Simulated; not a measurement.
Question: RuO2 (rutile, space group No. 136) is relaxed with the unnamed program at the PBE level (PAW). What lattice parameters of the conventional cell result?

Answer: a = 4.523 Å, c = 3.120 Å.

Question: Give the free coordinates with the occupied sites.

Answer: In one choice of origin and axes:

| atom | site | symmetry | x | y | z |
|---|---|---|---|---|---|
| Ru | 2a | m.mm | 0.0000 | 0.0000 | 0.0000 |
| O | 4f | m.2m | 0.3057 | 0.3057 | 0.0000 |

Question: Is it a metal or does it have a gap at this level?

Answer: No gap at this level.

Measured, for comparison: a (Å) 4.497 [room temperature; as given in Zenji Hiroi, Progress in Solid State Chemistry (2015), arXiv:1503.02262] against 4.523; c (Å) 3.105 [room temperature; as given in Zenji Hiroi, Progress in Solid State Chemistry (2015), arXiv:1503.02262] against 3.120. The calculation is for a static lattice.

Space group P4_2/mnm (rutile). The cell was relaxed with PBE under the symmetry of its start. No spin polarisation was allowed. Scalar-relativistic: spin–orbit coupling is off unless named, which matters more the heavier the elements.

Potentials: the earlier of the program's two PAW sets.
